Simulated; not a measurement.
Zr (hcp (Mg type)): measured values beside static-lattice DFT from the program (plane waves, PAW), each functional on its own relaxed cell.

Basis and source of the measured values:
- V: static lattice; 0 K; as given in K. Lejaeghere, V. Van Speybroeck, G. Van Oost et al., Critical reviews in solid state and materials sciences (2013), arXiv:1204.2733
- B₀: static lattice; 0 K; zero-point energy and finite temperature contributions removed; sources disagree; as given in Vázquez-Parga, Fernández-Martínez, Viñes, J. Chem. Theory Comput. (2023), doi:10.1021/acs.jctc.3c00612
- C11, C12, C13, C33, C44: 0 K or low temperature; 4 K; as given in Emmanuel Clouet, Physical Review B (2012), arXiv:1210.1082

| quantity | measured | LDA | PBE | PBEsol | r²SCAN |
|---|---|---|---|---|---|
| V (Å³/atom) | 23.18 | 21.79 | 23.39 | 22.47 | 23.51 |
| B₀ (GPa) | 95.9 | 101 | 93.1 | 97.6 | 95.2 |
| C11 (GPa) | 155 | 128 | – | 135 | 146 |
| C12 (GPa) | 67.2 | 89.7 | – | 79.3 | 71.0 |
| C13 (GPa) | 64.6 | 81.0 | – | 72.7 | 63.0 |
| C33 (GPa) | 172 | 175 | – | 172 | 169 |
| C44 (GPa) | 36.3 | 18.0 | – | 22.5 | 31.3 |

Errors where the measurement is reduced to the static lattice: V: LDA -6.0 %, PBE 0.9 %, PBEsol -3.1 %, r²SCAN 1.4 %.

Where the basis is not the static lattice, differences also hold thermal and zero-point effects, which the calculations leave out.

All cells were relaxed under the symmetry of their starts (and spin orders); stability against distortions was not tested throughout. Rows with no word on spin ran without spin polarisation. Spin–orbit coupling is left out wherever it is not named.

Potentials: the earlier of the program's two PAW sets. The files were generated under PBE; for other functionals the program regenerates the frozen cores, and for LDA and PBEsol the local potential too.

The program is a plane-wave DFT code.
